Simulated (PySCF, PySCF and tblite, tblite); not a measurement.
# C3H6O2: conformers and averaged spectra, part 2 of 2

PySCF and tblite. Atoms count from 0.

## Step 7: Averages: properties at wB97X-D/pcSseg-1 in chloroform

What the job is given:

```
{"job": {"study": "conf", "smiles": "COC(C)=O", "search": {"seed": 3790, "n_embed": 90, "ff_keep": 14, "window": 3.0, "nmax": 8, "temps": [200, 250, 298.15, 350, 400], "t_ref": 298.15, "order": 0.0005, "geom": true}, "level": {"nmr": {"xc": "wB97X-D", "basis": "pcSseg-1", "solvent": "chloroform"}, "sp": {"xc": "B3LYP", "basis": "def2-TZVP", "solvent": "chloroform"}, "j": {"xc": "B3LYP", "basis": "pcJ-1", "top": 4}}, "kind": "conf"}, "charge": 0, "multiplicity": 1}
C      1.853510     0.037080     0.206441
O      0.542412     0.570199     0.228733
C     -0.375483    -0.102920    -0.480440
C     -1.720456     0.555379    -0.386349
O     -0.122880    -1.099873    -1.102947
H      2.255514     0.020919    -0.818017
H      1.867218    -0.992212     0.596185
H      2.463688     0.690510     0.841552
H     -2.019121     0.652866     0.667468
H     -2.458306    -0.037935    -0.937431
H     -1.666939     1.571778    -0.804120
```

Standard output:

```text
conformer  sym    E(xTB)   E(DFT)   G(298.15 K)  weight  dipole/D
    1     Cs      0.000    0.000    0.000   1.0000    2.326

mean shielding (ppm) by class
class atoms           200 K      250 K   298.15 K      350 K      400 K
  0 C  0            131.939    131.939    131.939    131.939    131.939
  1 O  1            148.041    148.041    148.041    148.041    148.041
  2 C  2              5.705      5.705      5.705      5.705      5.705
  3 C  3            161.827    161.827    161.827    161.827    161.827
  4 O  4            -95.377    -95.377    -95.377    -95.377    -95.377
  5 H  5,6,7         27.718     27.718     27.718     27.718     27.718
  6 H  8,9,10        29.272     29.272     29.272     29.272     29.272
```

Run time: 31 s. Hardware: 1 thread of Arm Neoverse V2, shared host. This counts the runs that the step sums up.

The search (ETKDG and KDG, MMFF94s, GFN2-xTB) embedded 90 structures, kept 1 distinct ones after the force field and 1 after xTB; 1 was carried on (window 3.0 kcal/mol at the search's own energies). Energies: B3LYP/def2-TZVP in chloroform with D3(BJ).

Conformer by conformer (298 K):

```
no.  group  mirror pair  ΔE xTB  ΔE DFT    ΔG  weight (%)  μ (D)  C0–O1–C2–O4 (°)      A, B, C (GHz)
  1     Cs           no    0.00    0.00  0.00       100.0   2.33                0  10.30, 4.21, 3.10
```

Energies in kcal/mol. ΔG holds xTB vibrations and rotation, symmetry numbers and mirror pairs.

Shifts against references run at the same level (1H TMS 31.36, 17O H2O 339.6, 13C TMS 185.3 ppm of shielding), by class of atoms, at 298 K:

```
      atoms                                  environment  average  measured
         C2                        ester carbonyl carbon    179.6         –
         C0                    methyl carbon bonded to O     53.3      51.5
         C3                methyl carbon α to a carbonyl     23.4      20.6
 H5, H6, H7      hydrogen on a methyl carbon bonded to O     3.64      3.67
H8, H9, H10  hydrogen on a methyl carbon α to a carbonyl     2.09      2.01
         O4                        ester carbonyl oxygen    435.0         –
         O1                          ester alkoxy oxygen    191.6         –
```

Measured: solution, not stated per compound (mostly CDCl3 or CCl4); Pretsch, Buehlmann, Badertscher, Structure Determination of Organic Compounds, 4th ed. (2009).

Couplings (Hz, B3LYP/pcJ-1; one pair named for each class, the eight largest averages at most for each number of bonds), from conformers that hold 100 % of the weight:

```
 pair  bonds  average
C0–H5      1    151.7
C3–H8      1    136.4
C2–C3      1     64.6
O1–C2      1     36.3
C2–O4      1     29.7
C0–O1      1     20.9
O1–C3      2    -21.7
H8–H9      2    -15.3
H5–H6      2    -11.7
O1–H5      2     -6.5
C2–H8      2     -6.3
C3–O4      2     -2.6
C2–H5      3      4.4
O1–H8      3     -3.1
C0–O4      3     -2.1
O4–H8      3     -1.4
C0–H8      4      0.7
```

## Step 8: Shieldings, conformer 1: PBE0/pcSseg-1 in water

What the job is given:

```
{"job": {"xc": "PBE0", "basis": "pcSseg-1", "solvent": "water", "scf": {"damp": 0.3}, "kind": "nmr", "pop": false}, "charge": 0, "multiplicity": 1}
C      1.853510     0.037080     0.206441
O      0.542412     0.570199     0.228733
C     -0.375483    -0.102920    -0.480440
C     -1.720456     0.555379    -0.386349
O     -0.122880    -1.099873    -1.102947
H      2.255514     0.020919    -0.818017
H      1.867218    -0.992212     0.596185
H      2.463688     0.690510     0.841552
H     -2.019121     0.652866     0.667468
H     -2.458306    -0.037935    -0.937431
H     -1.666939     1.571778    -0.804120
```

Standard output:

```text
damping 0.30 in the first 6 cycles
final grid: 88272 points
cycle   1  E = -267.9386326550  dE =  6.709e-01  |g| = 8.496e-01  |ddm| = 2.760e+00
cycle   2  E = -267.9754512215  dE = -3.682e-02  |g| = 7.357e-01  |ddm| = 8.381e-01
cycle   3  E = -267.9952531372  dE = -1.980e-02  |g| = 6.551e-01  |ddm| = 7.192e-01
cycle   4  E = -267.9978626373  dE = -2.610e-03  |g| = 6.319e-01  |ddm| = 6.766e-01
cycle   5  E = -268.0032877673  dE = -5.425e-03  |g| = 6.173e-01  |ddm| = 6.682e-01
cycle   6  E = -267.7976779129  dE =  2.056e-01  |g| = 1.212e+00  |ddm| = 1.033e+00
cycle   7  E = -267.3804125976  dE =  4.173e-01  |g| = 2.033e+00  |ddm| = 1.663e+00
cycle   8  E = -268.0620496197  dE = -6.816e-01  |g| = 1.905e-01  |ddm| = 9.375e-01
cycle   9  E = -268.0659726306  dE = -3.923e-03  |g| = 1.268e-01  |ddm| = 1.367e-01
cycle  10  E = -268.0687329299  dE = -2.760e-03  |g| = 7.972e-03  |ddm| = 6.670e-02
cycle  11  E = -268.0687429747  dE = -1.004e-05  |g| = 3.423e-03  |ddm| = 7.599e-03
cycle  12  E = -268.0687455521  dE = -2.577e-06  |g| = 3.292e-04  |ddm| = 2.614e-03
cycle  13  E = -268.0687455737  dE = -2.160e-08  |g| = 1.428e-04  |ddm| = 3.114e-04
cycle  14  E = -268.0687455782  dE = -4.491e-09  |g| = 2.128e-05  |ddm| = 9.601e-05
cycle  15  E = -268.0687455783  dE = -9.152e-11  |g| = 2.184e-06  |ddm| = 1.625e-05
converged SCF energy = -268.0687455783

GIAO shielding tensors (ppm)
atom      isotropic    diamagn.    paramagn.     s11        s22        s33       span
  0 C      132.391     245.090    -112.699    102.093    117.705    177.376     75.283
  1 O      142.952     401.661    -258.710    -49.785    234.192    244.448    294.232
  2 C        5.624     251.426    -245.802    -89.452     32.631     73.693    163.145
  3 C      162.569     248.565     -85.995    141.344    152.593    193.772     52.429
  4 O      -90.021     404.889    -494.910   -366.089   -200.084    296.110    662.199
  5 H       27.626      29.019      -1.393     24.039     25.409     33.431      9.392
  6 H       27.583      29.535      -1.952     24.038     25.397     33.313      9.275
  7 H       27.494      28.226      -0.732     23.759     25.993     32.730      8.971
  8 H       28.907      28.515       0.392     25.261     27.853     33.607      8.346
  9 H       29.548      27.906       1.642     25.438     28.104     35.102      9.663
 10 H       28.867      27.809       1.058     25.348     27.644     33.610      8.262
```

Wall time 6.4 s (1 thread of Arm Neoverse V2, shared host); peak memory 0.78 GiB.

Key values: HOMO -8.21 eV, LUMO 0.34 eV; dipole 2.41 D.

## Step 9: Averages: properties at PBE0/pcSseg-1 in water

What the job is given:

```
{"job": {"study": "conf", "smiles": "COC(C)=O", "search": {"seed": 3790, "n_embed": 90, "ff_keep": 14, "window": 3.0, "nmax": 8, "temps": [200, 250, 298.15, 350, 400], "t_ref": 298.15, "order": 0.0005, "geom": true}, "level": {"nmr": {"xc": "PBE0", "basis": "pcSseg-1", "solvent": "water", "scf": {"damp": 0.3}}, "change": "PBE0/pcSseg-1; solvent water; damp 0.3", "top": 4}, "kind": "conf"}, "charge": 0, "multiplicity": 1}
C      1.853510     0.037080     0.206441
O      0.542412     0.570199     0.228733
C     -0.375483    -0.102920    -0.480440
C     -1.720456     0.555379    -0.386349
O     -0.122880    -1.099873    -1.102947
H      2.255514     0.020919    -0.818017
H      1.867218    -0.992212     0.596185
H      2.463688     0.690510     0.841552
H     -2.019121     0.652866     0.667468
H     -2.458306    -0.037935    -0.937431
H     -1.666939     1.571778    -0.804120
```

Standard output:

```text
conformer  sym    E(xTB)   E(DFT)   G(298.15 K)  weight  dipole/D
    1     Cs      0.000    0.000    0.000   1.0000    2.411

mean shielding (ppm) by class
class atoms           200 K      250 K   298.15 K      350 K      400 K
  0 C  0            132.391    132.391    132.391    132.391    132.391
  1 O  1            142.952    142.952    142.952    142.952    142.952
  2 C  2              5.624      5.624      5.624      5.624      5.624
  3 C  3             162.57     162.57     162.57     162.57     162.57
  4 O  4            -90.021    -90.021    -90.021    -90.021    -90.021
  5 H  5,6,7         27.568     27.568     27.568     27.568     27.568
  6 H  8,9,10        29.107     29.107     29.107     29.107     29.107
```

It took 6.4 s on 1 thread of Arm Neoverse V2, shared host. This counts the runs that the step sums up.

Against the first level, at 298 K (shifts, ppm; largest changes first):

```
      atoms  wB97X-D/pcSseg-1 in chloroform  PBE0/pcSseg-1 in water  change
         O1                           191.6                   200.2    +8.7
         O4                           435.0                   433.2    -1.8
         C3                            23.4                    22.9    -0.5
         C2                           179.6                   179.9    +0.3
         C0                            53.3                    53.1    -0.2
H8, H9, H10                            2.09                    2.13   +0.04
 H5, H6, H7                            3.64                    3.67   +0.03
```

Weights: from B3LYP/def2-TZVP in chloroform energies 1: 100 %; from PBE0/pcSseg-1 in water energies 1: 100 % (with a dispersion term where the level has one and the same thermal terms, so they don't follow from the SCF energies alone). Times: 31 s and 6.4 s.

## Step 10: What came out

What follows sums up all 2 parts.

| quantity | value |
| --- | --- |
| conformers | 1; the first in weight is no. 1 (Cs), 100 % at 298 K |
| root-mean-square dipole | 2.33 D |
| averaged 13C shifts (wB97X-D/pcSseg-1 in chloroform) | 179.6, 53.3, 23.4 ppm |
| averaged 1H shifts (wB97X-D/pcSseg-1 in chloroform) | 3.64, 2.09 ppm |

The search found one conformer in the window, so the averages are its own values. Against 2 measured 13C shifts the average misses by 2.3 ppm. Against 2 measured 1H shifts the average misses by 0.05 ppm. Vibration is missing from the shifts, so part of that gap is not the functional's. Going from wB97X-D/pcSseg-1 in chloroform to PBE0/pcSseg-1 in water moves O1 most, by 8.7 ppm.
